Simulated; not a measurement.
# SO2 (sulfur dioxide) at r2SCAN/STO-3G

Aim: the vertical ionisation energy of SO2 (sulfur dioxide) at r2SCAN/STO-3G, from 2 runs. 

Program for the calculation: unnamed code.

57 further runs of the same task are left out: 19 that didn't finish, 38 set aside as unsound or not needed.

**What was measured.**

NIST CCCBDB quotes, for the gas: vertical ionisation energy 12.5 eV.

How close the calculation comes is told below.

## Step 1: The system as given

SO2 has 3 atoms, charge 0, and is taken as a singlet. SMILES: `O=S=O`. The coordinates come from a PBE0-D4/def2-TZVP relaxation.

Bond lengths: O1–S2 1.431 Å, S2–O3 1.431 Å. Angles: O1–S2–O3 118.9°.

## Step 2: A single-point energy at r2SCAN/STO-3G

Input file run.yaml:

```yaml
crystal:
  periodic: [false, false, false]
  atoms:
    - {symbol: O, position_ang: [-0.974420, 0.645900, -0.459510]}
    - {symbol: S, position_ang: [0.269520, 0.357380, 0.186790]}
    - {symbol: O, position_ang: [0.704900, -1.003280, 0.272720]}
basis:
  gaussian:
    orbitals: STO-3G
hamiltonian:
  xc: r2scan
accuracy: high
```

Command:

```sh
$ dft run run.yaml --threads 1 --pin off --max-ram 3480MiB --events-out events.jsonl --progress --plain --runs-dir runs
```

The log of the run:

```text
Warning: RAYON_NUM_THREADS=1 ignored (pool sized by the plan → 1); use --threads N
Functional definition: r2SCAN
  name "r2SCAN"
  parameter k0 = 0.174
  parameter k1 = 0.065
  parameter a1 = 4.9479
  exchange = r2scan_x(k0 = k0, k1 = k1, a1 = a1)
  correlation = r2scan_c
337 factors; integrals over basis functions are off by at most 2.4e-8 eV
mean field evaluation 1: about -14738.7897 eV, gradient 4.4e1 eV
mean field evaluation 2: about -14735.4395 eV, gradient 5.1e1 eV
mean field evaluation 4: about -14745.5518 eV, gradient 5.2e-2 eV
mean field evaluation 8: about -14745.5283 eV, gradient 2.0e-3 eV
mean field evaluation 16: about -14745.5283 eV, gradient 2.4e-8 eV
mean field -14745.52828777 eV, -541.8881696975 hartree, gradient 1.6e-8 eV, S^2 0.000000; 0 other end points of the search recorded, 0 dependent functions left out
reference -14745.52828792 eV, -541.8881697030 hartree; 16, 16 occupied and 3, 3 virtual orbitals, 337 factors
Total energy: -14745.52828792 eV, -541.8881697030 hartree
```

It took 2.2 s on 1 thread of Arm Neoverse V1, shared host; peak memory 0.12 GiB.

## Step 3: The doublet cation at the same level

Changes to run.yaml since step 2:

```diff
@@ -1 +1,4 @@
+basis:
+  gaussian:
+    orbitals: STO-3G
 crystal:
@@ -6,5 +9,6 @@
     - {symbol: O, position_ang: [0.704900, -1.003280, 0.272720]}
-basis:
-  gaussian:
-    orbitals: STO-3G
+total_charge: 1
+magnetization:
+  spin_polarized: true
+  initial_magnetization: 1
 hamiltonian:
```

Command:

```sh
$ dft run run.yaml --threads 1 --pin off --max-ram 3480MiB --events-out events.jsonl --progress --plain --runs-dir runs
```

The log of the run (excerpt; [...] marks lines left out):

```text
Warning: RAYON_NUM_THREADS=1 ignored (pool sized by the plan → 1); use --threads N
[... 7 set-up lines as earlier in the session ...]
337 factors; integrals over basis functions are off by at most 2.4e-8 eV
mean field evaluation 1: about -14726.1442 eV, gradient 4.2e1 eV
mean field evaluation 2: about -14715.8486 eV, gradient 5.1e1 eV
mean field evaluation 4: about -14737.9059 eV, gradient 3.5e-1 eV
mean field evaluation 8: about -14737.8818 eV, gradient 3.3e-2 eV
mean field evaluation 16: about -14737.8818 eV, gradient 2.3e-6 eV
mean field evaluation 32: about -14736.7864 eV, gradient 8.5e-1 eV
mean field -14737.88182595 eV, -541.6071674086 hartree, gradient 6.3e-9 eV, S^2 0.755205; 6 other end points of the search recorded, 0 dependent functions left out
reference -14737.88182620 eV, -541.6071674176 hartree; 16, 15 occupied and 3, 4 virtual orbitals, 337 factors
Total energy: -14737.88182620 eV, -541.6071674176 hartree
```

Wall time 7.5 s (1 thread of Arm Neoverse V1, shared host); peak memory 0.2 GiB.

## Step 4: Outcome

Level: r2SCAN/STO-3G.

| quantity | value |
| --- | --- |
| singlet SO2: total energy | -541.88817 Eh |
| doublet cation: total energy | -541.60717 Eh |
| doublet cation: ⟨S²⟩ | 0.755 |
| vertical ionisation energy (to the doublet cation) | 7.646 eV |

Removing an electron at fixed nuclei costs 7.65 eV (738 kJ/mol). The measured vertical value is 12.50 eV (NIST CCCBDB): this level is 4.85 eV (39 %) too low. In a minimal basis such a difference can be off by several eV, whatever the method.
